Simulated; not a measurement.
# C3H4FN: single points with varied inputs, part 2 of 2

Gaussian basis; the settings change from run to run.

## Step 7: r2SCAN50/6-31G*

Options: charge +1, multiplicity 2.

The input, in.yaml:

```yaml
crystal:
  periodic: [false, false, false]
  atoms:
    - {symbol: C, position_ang: [0.982358, -0.027527, 0.579077]}
    - {symbol: C, position_ang: [-0.094385, 0.142178, -0.437223]}
    - {symbol: F, position_ang: [0.439111, 0.307768, -1.689887]}
    - {symbol: C, position_ang: [-1.454580, -0.266017, -0.363658]}
    - {symbol: N, position_ang: [-1.283670, 0.969407, -0.179136]}
    - {symbol: H, position_ang: [1.585152, -0.909518, 0.354412]}
    - {symbol: H, position_ang: [1.636902, 0.846890, 0.571754]}
    - {symbol: H, position_ang: [0.550854, -0.136772, 1.573419]}
    - {symbol: H, position_ang: [-2.273244, -0.972711, -0.425859]}
basis:
  gaussian: {orbitals: "6-31G*"}
total_charge: 1
magnetization: {spin_polarized: true, initial_magnetization: 1}
hamiltonian: {xc: {name: r2SCAN50}}
output: {forces: true}
```

Run with:

```bash
> dft run in.yaml --threads 2 --pin off --events-out ev --progress --plain --max-ram 4352MiB
```

The log of the run:

```text
Functional definition: r2SCAN50
  name "r2SCAN50"
  cite "Bursch, Neugebauer, Ehlert & Grimme, J. Chem. Phys. 156, 134105 (2022) doi:10.1063/5.0086040"
  cite "Furness, Kaplan, Ning, Perdew & Sun, J. Phys. Chem. Lett. 11, 8208 (2020) doi:10.1021/acs.jpclett.0c02405"
  cite "Furness, Kaplan, Ning, Perdew & Sun, J. Phys. Chem. Lett. 11, 9248 (2020) doi:10.1021/acs.jpclett.0c03077"
  parent r2scan
  parameter a = 0.5
  parameter k0 = 0.174
  parameter k1 = 0.065
  parameter a1 = 4.9479
  exchange = (1 - a)*r2scan_x(k0 = k0, k1 = k1, a1 = a1) + a*exact_x
  correlation = r2scan_c
823 factors; integrals over basis functions are off by at most 1.1e-3 eV
mean field evaluation 1: about -7360.2281 eV, gradient 3.4e1 eV
mean field evaluation 2: about -7360.9722 eV, gradient 3.4e1 eV
mean field evaluation 4: about -7364.8085 eV, gradient 2.0e0 eV
mean field evaluation 8: about -7364.8374 eV, gradient 2.4e-1 eV
mean field evaluation 16: about -7364.8408 eV, gradient 5.8e-3 eV
mean field evaluation 32: about -7363.4594 eV, gradient 6.6e0 eV
mean field -7364.84081428 eV, -270.6529078563 hartree, gradient 1.6e-5 eV, S^2 0.767516; 2 other end points of the search recorded, 0 dependent functions left out
the calculation of the forces begins
reference -7364.84081744 eV, -270.6529079726 hartree; 19, 18 occupied and 64, 65 virtual orbitals, 823 factors
Total energy: -7364.84081744 eV, -270.6529079726 hartree
Atom 0 at     0.982358    -0.027527     0.579077 Å, force    -0.866761    -0.263755     0.179199 eV/Å
Atom 1 at    -0.094385     0.142178    -0.437223 Å, force     7.211928     1.385924    -2.321953 eV/Å
Atom 2 at     0.439111     0.307768    -1.689887 Å, force    -1.717519    -0.590780     2.628819 eV/Å
Atom 3 at    -1.454580    -0.266017    -0.363658 Å, force    -4.078553     3.653084     0.706974 eV/Å
Atom 4 at    -1.283670     0.969407    -0.179136 Å, force    -0.938605    -3.719018    -0.533256 eV/Å
Atom 5 at     1.585152    -0.909518     0.354412 Å, force    -0.051675     0.150551    -0.148121 eV/Å
Atom 6 at     1.636902     0.846890     0.571754 Å, force    -0.101735    -0.080071    -0.207460 eV/Å
Atom 7 at     0.550854    -0.136772     1.573419 Å, force     0.104788     0.028046    -0.184992 eV/Å
Atom 8 at    -2.273244    -0.972711    -0.425859 Å, force     0.438132    -0.563981    -0.119211 eV/Å
Dipole moment:    -0.510743    -0.466070     0.421649 e Å
```

Run time: 4.7 s. Hardware: 2 threads of Intel Xeon Platinum 8488C, shared host; peak memory 0.26 GiB.

Largest force 7.702 eV/Å, ⟨S²⟩ 0.768.

## Step 8: wB97X-V/aug-cc-pVTZ

This run has the search for lower states set to off.

Edit in.yaml of step 7 so:

```diff
@@ -13,6 +13,4 @@
 basis:
-  gaussian: {orbitals: "6-31G*"}
-total_charge: 1
-magnetization: {spin_polarized: true, initial_magnetization: 1}
-hamiltonian: {xc: {name: r2SCAN50}}
-output: {forces: true}
+  gaussian: {orbitals: aug-cc-pVTZ}
+hamiltonian: {xc: {name: wB97X-V}}
+scf: {lower_state_search: off}
```

The command is unchanged.

The log of the run:

```text
Functional definition: wB97X-V
  name "wB97X-V"
  cite "Mardirossian & Head-Gordon, Phys. Chem. Chem. Phys. 16, 9904 (2014) doi:10.1039/C3CP54374A"
  cite "Becke, J. Chem. Phys. 107, 8554 (1997) doi:10.1063/1.475007"
  cite "Vydrov & Van Voorhis, J. Chem. Phys. 133, 244103 (2010) doi:10.1063/1.3521275"
  parameter omega = 0.3/bohr
  parameter cx = 0.167
  parameter cx1 = 0.603
  parameter cx2 = 1.194
  parameter css0 = 0.556
  parameter css1 = -0.257
  parameter cos0 = 1.219
  parameter cos1 = -1.850
  parameter b = 6.0
  parameter c = 0.01
  exchange = spin_sum(e_x_unif_sr(omega)*poly(b97_u_x, 1 - cx, cx1, cx2)) + cx*exact_x_sr(omega) + exact_x_lr(omega)
  correlation = spin_sum(e_c_pw_same_spin*poly(b97_u_same, css0, css1))
      + integral(e_c_pw_opposite_spin*poly(b97_u_opposite, cos0, cos1)) + vv10(b, c)
these checks for a lower state are left out or cut short: stability, starts, cluster_reference, orbital_swaps, neighbouring_geometries, increment
1258 factors; their error is unknown
449 factors; integrals over basis functions are off by at most 1.7e-5 eV
mean field evaluation 1: about -7377.4836 eV, gradient 4.5e1 eV
mean field evaluation 2: about -7379.0876 eV, gradient 3.7e1 eV
mean field evaluation 4: about -7381.5612 eV, gradient 2.1e0 eV
mean field evaluation 8: about -7381.5766 eV, gradient 4.8e-2 eV
mean field evaluation 16: about -7381.5453 eV, gradient 1.7e-4 eV
mean field -7381.54531576 eV, -271.2667869630 hartree, gradient 7.4e-6 eV, S^2 0.000000; 0 other end points of the search recorded, 0 dependent functions left out
reference -7381.54531310 eV, -271.2667868654 hartree; 19, 19 occupied and 303, 303 virtual orbitals, 1258 factors
Total energy: -7381.54531310 eV, -271.2667868654 hartree
Checks for a lower state left out: stability, starts, cluster_reference, orbital_swaps, neighbouring_geometries, increment
```

It took 7.5 s on 2 threads of Intel Xeon Platinum 8488C, shared host; peak memory 0.9 GiB.

## Step 9: BHLYP/def2-mTZVPP

Set apart from the defaults: atoms shaken by 0.03 Å, D4 dispersion, high accuracy, the search for lower states set to full.

The input, in.yaml:

```yaml
crystal:
  periodic: [false, false, false]
  atoms:
    - {symbol: C, position_ang: [0.969229, -0.011350, 0.566401]}
    - {symbol: C, position_ang: [-0.039501, 0.076638, -0.460393]}
    - {symbol: F, position_ang: [0.453911, 0.340213, -1.710368]}
    - {symbol: C, position_ang: [-1.409067, -0.313043, -0.378817]}
    - {symbol: N, position_ang: [-1.267071, 0.992267, -0.207775]}
    - {symbol: H, position_ang: [1.583713, -0.872749, 0.380860]}
    - {symbol: H, position_ang: [1.663271, 0.825020, 0.589236]}
    - {symbol: H, position_ang: [0.528040, -0.157120, 1.527235]}
    - {symbol: H, position_ang: [-2.240154, -0.923979, -0.437184]}
basis:
  gaussian: {orbitals: def2-mTZVPP}
hamiltonian: {xc: {name: BHLYP}, dispersion: d4}
accuracy: high
scf: {lower_state_search: full}
output: {forces: true}
```

Same command.

The log of the run:

```text
Functional definition: BHLYP
  name "BHLYP"
  cite "Becke, J. Chem. Phys. 98, 1372 (1993) doi:10.1063/1.464304"
  cite "Becke, Phys. Rev. A 38, 3098 (1988) doi:10.1103/PhysRevA.38.3098"
  cite "Lee, Yang & Parr, Phys. Rev. B 37, 785 (1988) doi:10.1103/PhysRevB.37.785"
  parameter a = 0.5
  exchange = (1 - a)*b88_x + a*exact_x
  correlation = lyp_c
2671 factors; integrals over basis functions are off by at most 3.9e-9 eV
mean field evaluation 1: about -7375.2255 eV, gradient 4.4e1 eV
mean field evaluation 2: about -7375.2820 eV, gradient 4.4e1 eV
mean field evaluation 4: about -7378.8977 eV, gradient 1.3e1 eV
mean field evaluation 8: about -7379.2318 eV, gradient 7.5e-1 eV
mean field evaluation 16: about -7379.2328 eV, gradient 1.6e-4 eV
mean field -7379.23283219 eV, -271.1818047594 hartree, gradient 3.0e-8 eV, S^2 0.000000; 0 other end points of the search recorded, 0 dependent functions left out
the calculation of the forces begins
reference -7379.23285765 eV, -271.1818056948 hartree; 19, 19 occupied and 106, 106 virtual orbitals, 2671 factors
Total energy: -7379.39401220 eV, -271.1877280153 hartree
Atom 0 at     0.969229    -0.011350     0.566401 Å, force     1.629518    -0.562638     0.442927 eV/Å
Atom 1 at    -0.039501     0.076638    -0.460393 Å, force    -2.572218     2.449104    -0.847892 eV/Å
Atom 2 at     0.453911     0.340213    -1.710368 Å, force     0.280343    -0.631887     0.310456 eV/Å
Atom 3 at    -1.409067    -0.313043    -0.378817 Å, force     1.377721     5.883845     0.563077 eV/Å
Atom 4 at    -1.267071     0.992267    -0.207775 Å, force     0.741390    -5.632069    -0.583623 eV/Å
Atom 5 at     1.583713    -0.872749     0.380860 Å, force     0.317435    -0.468971    -0.056099 eV/Å
Atom 6 at     1.663271     0.825020     0.589236 Å, force    -0.405598     0.189843    -0.114102 eV/Å
Atom 7 at     0.528040    -0.157120     1.527235 Å, force    -0.283604     0.137520     0.448930 eV/Å
Atom 8 at    -2.240154    -0.923979    -0.437184 Å, force    -1.084987    -1.364748    -0.163674 eV/Å
Dipole moment:     0.005396    -0.526299     0.317479 e Å
```

Wall time 7.5 s (2 threads of Intel Xeon Platinum 8488C, shared host); peak memory 0.54 GiB.

Largest force 6.069 eV/Å, dipole 2.95 D.

## Step 10: PBE0-DH/cc-pVTZ-DK

Options: unrestricted orbitals.

The input, in.yaml:

```yaml
crystal:
  periodic: [false, false, false]
  atoms:
    - {symbol: C, position_ang: [0.982358, -0.027527, 0.579077]}
    - {symbol: C, position_ang: [-0.094385, 0.142178, -0.437223]}
    - {symbol: F, position_ang: [0.439111, 0.307768, -1.689887]}
    - {symbol: C, position_ang: [-1.454580, -0.266017, -0.363658]}
    - {symbol: N, position_ang: [-1.283670, 0.969407, -0.179136]}
    - {symbol: H, position_ang: [1.585152, -0.909518, 0.354412]}
    - {symbol: H, position_ang: [1.636902, 0.846890, 0.571754]}
    - {symbol: H, position_ang: [0.550854, -0.136772, 1.573419]}
    - {symbol: H, position_ang: [-2.273244, -0.972711, -0.425859]}
basis:
  gaussian: {orbitals: cc-pVTZ-DK}
magnetization: {spin_polarized: true, initial_magnetization: 0}
hamiltonian: {xc: {name: PBE0-DH}}
output: {forces: true}
```

Same command.

The log of the run:

```text
Functional definition: PBE0-DH
  name "PBE0-DH"
  cite "Brémond & Adamo, J. Chem. Phys. 135, 024106 (2011) doi:10.1063/1.3604569"
  cite "Perdew, Burke & Ernzerhof, Phys. Rev. Lett. 77, 3865 (1996) doi:10.1103/PhysRevLett.77.3865"
  parameter a = 1/2
  parameter c = 1/8
  exchange = (1 - a)*pbe_x + a*exact_x
  correlation = (1 - c)*pbe_c + c*(mp2_os + mp2_ss)
1202 factors; integrals over basis functions are off by at most 1.0e-3 eV
mean field evaluation 1: about -7372.3935 eV, gradient 3.0e1 eV
mean field evaluation 2: about -7372.5608 eV, gradient 3.0e1 eV
mean field evaluation 4: about -7375.9156 eV, gradient 6.2e0 eV
mean field evaluation 8: about -7376.0702 eV, gradient 9.5e-2 eV
mean field evaluation 16: about -7376.0702 eV, gradient 7.9e-5 eV
mean field -7376.07021658 eV, -271.0655807793 hartree, gradient 8.7e-6 eV, S^2 0.000000; 0 other end points of the search recorded, 0 dependent functions left out
5 core orbitals not correlated: weight in the atoms' cores, before any rotation towards them, 1.000 or more for the frozen orbitals, at most 0.000 for the correlated occupied ones
reference -7376.07023120 eV, -271.0655813165 hartree; 14, 14 occupied and 187, 187 virtual orbitals, 1202 factors
second order -30.99157192 eV of doubles, -0.00000000 eV of singles
the calculation of the forces begins
Total energy: -7379.94417769 eV, -271.2079462242 hartree
Relativity: scalar
Atom 0 at     0.982358    -0.027527     0.579077 Å, force     0.034214     0.000451     0.022441 eV/Å
Atom 1 at    -0.094385     0.142178    -0.437223 Å, force    -0.063857     0.055006    -0.178840 eV/Å
Atom 2 at     0.439111     0.307768    -1.689887 Å, force    -0.121028    -0.041386     0.312135 eV/Å
Atom 3 at    -1.454580    -0.266017    -0.363658 Å, force     0.046573     0.026991    -0.003221 eV/Å
Atom 4 at    -1.283670     0.969407    -0.179136 Å, force     0.108861    -0.173082    -0.034707 eV/Å
Atom 5 at     1.585152    -0.909518     0.354412 Å, force    -0.089571     0.122172     0.021869 eV/Å
Atom 6 at     1.636902     0.846890     0.571754 Å, force    -0.099096    -0.121330    -0.009049 eV/Å
Atom 7 at     0.550854    -0.136772     1.573419 Å, force     0.048574     0.017095    -0.140157 eV/Å
Atom 8 at    -2.273244    -0.972711    -0.425859 Å, force     0.135330     0.114082     0.009528 eV/Å
Dipole moment:    -0.059465    -0.475136     0.282884 e Å
```

Wall time 20 s (2 threads of Intel Xeon Platinum 8488C, shared host); peak memory 1 GiB.

Largest force 0.337 eV/Å, dipole 2.67 D, ⟨S²⟩ 0.000.

## Step 11: The runs in one table

```csv
level,charge,multiplicity,geometry,functions,energy (eV),time
B3LYP5/6-31G,0,3,shaken,53,-7370.195,1.3 s
B3LYP/6-31G*,0,1,relaxed,83,-7385.142,4.2 s
B3LYP/cc-pVDZ,0,1,relaxed,90,-7381.466,3 s
BHLYP/x2c-TZVPPall,0,1,relaxed,211,-7384.443,2.4 s
PBE/x2c-TZVPPall,0,1,relaxed,211,-7380.097,2 s
r2SCAN50/6-31G*,1,2,relaxed,83,-7364.841,4.7 s
wB97X-V/aug-cc-pVTZ,0,1,relaxed,322,-7381.545,7.5 s
BHLYP/def2-mTZVPP,0,1,shaken,125,-7379.394,7.5 s
PBE0-DH/cc-pVTZ-DK,0,1,relaxed,206,-7379.944,20 s
```

## Step 12: Outcome

What follows sums up all 2 parts.

```
                                         quantity                     value
                                             runs                         9
                                         quickest       B3LYP5/6-31G, 1.3 s
                                          slowest  PBE0-DH/cc-pVTZ-DK, 20 s
spread of total energies, same state and geometry                    5.2 eV
                  dipole, same state and geometry            2.47 to 2.67 D
```

In words: Run time spans a factor of 15, from B3LYP5/6-31G to PBE0-DH/cc-pVTZ-DK. The jobs differ in tasks and options as well as level. The totals spread over 5 eV; they can't be compared across methods or bases. At the PBE0-D4/def2-TZVP geometry and in the same state, runs without warnings or point charges leave forces up to 1.16 eV/Å (B3LYP/cc-pVDZ), against 6.1 eV/Å where the atoms were moved. At that geometry and state the dipole changes by 8 % between the lowest and highest value.
